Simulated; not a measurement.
Question: PbO2 (rutile, space group No. 136) is relaxed with DFT-r²SCAN with PAW potentials. What lattice parameters of the conventional cell result?

Answer: a = 4.986 Å, c = 3.403 Å.

Question: Give the free coordinates with the occupied sites.

Answer: In one choice of origin and axes:

| atom | site | symmetry | x | y | z |
|---|---|---|---|---|---|
| Pb | 2a | m.mm | 0.0000 | 0.0000 | 0.0000 |
| O | 4f | m.2m | 0.3073 | 0.3073 | 0.0000 |

Question: Is it a metal or does it have a gap at this level?

Answer: No gap at this level.

Measured, for comparison: a (Å) 4.958 [room temperature; as given in Zenji Hiroi, Progress in Solid State Chemistry (2015), arXiv:1503.02262] against 4.986; c (Å) 3.388 [room temperature; as given in Zenji Hiroi, Progress in Solid State Chemistry (2015), arXiv:1503.02262] against 3.403. The calculation is for a static lattice.

Space group P4_2/mnm (rutile). Symmetry was held in the r²SCAN relaxation; of distortions, only those at the zone centre were tested. A small band overlap can be real or an error of a semilocal functional. Spin–orbit coupling is left out wherever it is not named.

Potentials: the later of the program's two PAW sets.
